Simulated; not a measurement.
# C2H3F2N: a spread of methods and bases, part 2 of 2

Gaussian basis; the settings change from run to run.

### Step 9. PBE-QIDH/def2-SVP

Set apart from the defaults: multiplicity 3.

Contents of in.yaml:

```yaml
crystal:
  periodic: [false, false, false]
  atoms:
    - {symbol: F, position_ang: [-1.097979, 1.596840, -0.144360]}
    - {symbol: C, position_ang: [-0.739461, 0.729550, 0.805742]}
    - {symbol: N, position_ang: [0.001889, -0.254266, 0.669252]}
    - {symbol: C, position_ang: [0.648218, -0.708128, -0.497650]}
    - {symbol: F, position_ang: [0.433389, 0.032233, -1.641004]}
    - {symbol: H, position_ang: [-1.190591, 0.992976, 1.758878]}
    - {symbol: H, position_ang: [0.310433, -1.729706, -0.698321]}
    - {symbol: H, position_ang: [1.726201, -0.716498, -0.308237]}
basis:
  gaussian: {orbitals: def2-SVP}
magnetization: {spin_polarized: true, initial_magnetization: 2}
hamiltonian: {xc: {name: PBE-QIDH}}
```

On the command line:

```
$ dft run in.yaml --threads 2 --pin off --events-out ev --progress --plain --max-ram 4352MiB
```

The log of the run:

```text
Functional definition: PBE-QIDH
  name "PBE-QIDH"
  cite "Brémond, Sancho-García, Pérez-Jiménez & Adamo, J. Chem. Phys. 141, 031101 (2014) doi:10.1063/1.4890314"
  cite "Perdew, Burke & Ernzerhof, Phys. Rev. Lett. 77, 3865 (1996) doi:10.1103/PhysRevLett.77.3865"
  parameter a = 3^(-1/3)
  parameter c = 1/3
  exchange = (1 - a)*pbe_x + a*exact_x
  correlation = (1 - c)*pbe_c + c*(mp2_os + mp2_ss)
848 factors; integrals over basis functions are off by at most 1.1e-3 eV
mean field evaluation 1: about -9009.0930 eV, gradient 2.3e1 eV
mean field evaluation 2: about -9009.2100 eV, gradient 2.3e1 eV
mean field evaluation 4: about -9012.6273 eV, gradient 3.1e0 eV
mean field evaluation 8: about -9012.8795 eV, gradient 8.3e-1 eV
mean field evaluation 16: about -9012.8892 eV, gradient 2.3e-3 eV
mean field evaluation 32: about -9012.5648 eV, gradient 5.3e0 eV
mean field -9012.88922933 eV, -331.2175700220 hartree, gradient 4.9e-6 eV, S^2 2.014727; 2 other end points of the search recorded, 0 dependent functions left out
5 core orbitals not correlated: weight in the atoms' cores, before any rotation towards them, 1.000 or more for the frozen orbitals, at most 0.000 for the correlated occupied ones
reference -9012.88923727 eV, -331.2175703139 hartree; 16, 14 occupied and 64, 66 virtual orbitals, 848 factors
second order -22.61155111 eV of doubles, -0.00000000 eV of singles
Total energy: -9020.42642097 eV, -331.4945567061 hartree
```

Wall time 3.5 s (2 threads of AMD EPYC 9B14, shared host).

⟨S²⟩ 2.015.

### Step 10. B97M-V/def2-TZVPP

Set apart from the defaults: the search for lower states set to full.

Edit in.yaml of step 9 so:

```diff
@@ -12,4 +12,5 @@
 basis:
-  gaussian: {orbitals: def2-SVP}
-magnetization: {spin_polarized: true, initial_magnetization: 2}
-hamiltonian: {xc: {name: PBE-QIDH}}
+  gaussian: {orbitals: def2-TZVPP}
+hamiltonian: {xc: {name: B97M-V}}
+scf: {lower_state_search: full}
+output: {forces: true}
```

The command is unchanged.

The log of the run:

```text
Functional definition: B97M-V
  name "B97M-V"
  cite "Mardirossian & Head-Gordon, J. Chem. Phys. 142, 074111 (2015) doi:10.1063/1.4907719"
  cite "Becke, J. Chem. Phys. 107, 8554 (1997) doi:10.1063/1.475007"
  cite "Vydrov & Van Voorhis, J. Chem. Phys. 133, 244103 (2010) doi:10.1063/1.3521275"
  # Of w^i u^j: cxij and so on, Table III.
  parameter cx00 = 1.000
  parameter cx01 = 1.308
  parameter cx02 = 1.901
  parameter cx10 = 0.416
  parameter cx11 = 3.070
  parameter css00 = 1.000
  parameter css02 = -1.855
  parameter css10 = -5.668
  parameter css32 = -20.497
  parameter css42 = -20.364
  parameter cos00 = 1.000
  parameter cos01 = 1.573
  parameter cos03 = -6.298
  parameter cos10 = 2.535
  parameter cos32 = -6.427
  parameter b = 6.0
  parameter c = 0.01
  gx(w, u) = cx00 + cx01*u + cx02*u^2 + (cx10 + cx11*u)*w
  gss(w, u) = css00 + css02*u^2 + css10*w + (css32*w^3 + css42*w^4)*u^2
  gos(w, u) = cos00 + cos01*u + cos03*u^3 + cos10*w + cos32*w^3*u^2
  exchange = spin_sum(e_x_unif_s*gx(b97_w, b97_u_x))
  correlation = spin_sum(e_c_pw_mod_same_spin*gss(b97_w, b97_u_same))
      + integral(e_c_pw_mod_opposite_spin*gos(b97_w_opposite, b97_u_opposite)) + vv10(b, c)
1004 factors; their error is unknown
mean field evaluation 1: about -9042.1187 eV, gradient 5.2e1 eV
mean field evaluation 2: about -9031.9728 eV, gradient 8.2e1 eV
mean field evaluation 4: about -9047.4106 eV, gradient 5.0e0 eV
mean field evaluation 8: about -9047.4584 eV, gradient 2.3e-1 eV
mean field evaluation 16: about -9047.4344 eV, gradient 8.7e-3 eV
mean field -9047.43443171 eV, -332.4870827941 hartree, gradient 5.4e-5 eV, S^2 0.000000; 0 other end points of the search recorded, 0 dependent functions left out
the calculation of the forces begins
reference -9047.43447748 eV, -332.4870844761 hartree; 20, 20 occupied and 177, 177 virtual orbitals, 1004 factors
Total energy: -9047.43447748 eV, -332.4870844761 hartree
Atom 0 at    -1.097979     1.596840    -0.144360 Å, force    -0.015009     0.045996    -0.064939 eV/Å
Atom 1 at    -0.739461     0.729550     0.805742 Å, force    -0.029480    -0.032726     0.191670 eV/Å
Atom 2 at     0.001889    -0.254266     0.669252 Å, force     0.024013    -0.048381     0.039194 eV/Å
Atom 3 at     0.648218    -0.708128    -0.497650 Å, force     0.060512    -0.133437     0.126600 eV/Å
Atom 4 at     0.433389     0.032233    -1.641004 Å, force    -0.027592     0.050611    -0.031161 eV/Å
Atom 5 at    -1.190591     0.992976     1.758878 Å, force     0.122781    -0.073729    -0.254232 eV/Å
Atom 6 at     0.310433    -1.729706    -0.698321 Å, force     0.084923     0.205002     0.038436 eV/Å
Atom 7 at     1.726201    -0.716498    -0.308237 Å, force    -0.220148    -0.013335    -0.045568 eV/Å
Dipole moment:     0.025866    -0.141094     0.272720 e Å
```

Run time: 6.5 s. Hardware: 2 threads of AMD EPYC 9B14, shared host.

Largest force 0.292 eV/Å, dipole 1.48 D.

### Step 11. All runs side by side

| level | charge | multiplicity | geometry | functions | energy (eV) | time |
| --- | --- | --- | --- | --- | --- | --- |
| B97/def2-TZVPP | 0 | 1 | shaken | 197 | -9046.482 | 4.3 s |
| B97M-V/def2-TZVP | 1 | 2 | relaxed | 173 | -9036.304 | 52 s |
| B97M-V/pcseg-2 | -1 | 2 | relaxed | 192 | -9045.282 | 32 s |
| revPBE0/aug-cc-pVDZ | 0 | 1 | shaken | 142 | -9042.575 | 3.1 s |
| HF/pcseg-2 | 0 | 1 | relaxed | 192 | -9004.349 | 0.75 s |
| HSE06/cc-pVDZ | 0 | 1 | shaken | 85 | -9035.421 | 1.2 s |
| RPA/aug-cc-pVTZ | 0 | 1 | shaken | 299 | -9039.705 | 13 s |
| PBE-QIDH/def2-SVP | 0 | 3 | relaxed | 85 | -9020.426 | 3.5 s |
| B97M-V/def2-TZVPP | 0 | 1 | relaxed | 197 | -9047.434 | 6.5 s |

### Step 12. Results

What follows sums up all 2 parts.

| quantity | value |
| --- | --- |
| runs | 9 |
| quickest | HF/pcseg-2, 0.75 s |
| slowest | B97M-V/def2-TZVP, 52 s |
| spread of total energies, same state and geometry | 43.1 eV |
| dipole, same state and geometry | 1.48 to 1.89 D |

What this shows: Run time spans a factor of 69, from HF/pcseg-2 to B97M-V/def2-TZVP. The jobs differ in tasks and options as well as level. Total energies at one charge and spin differ by 43 eV between levels, so only differences within one level mean anything. At the PBE0-D4/def2-TZVP geometry and in the same state, runs without warnings or point charges leave forces up to 1.65 eV/Å (HF/pcseg-2), against 8.0 eV/Å where the atoms were moved.
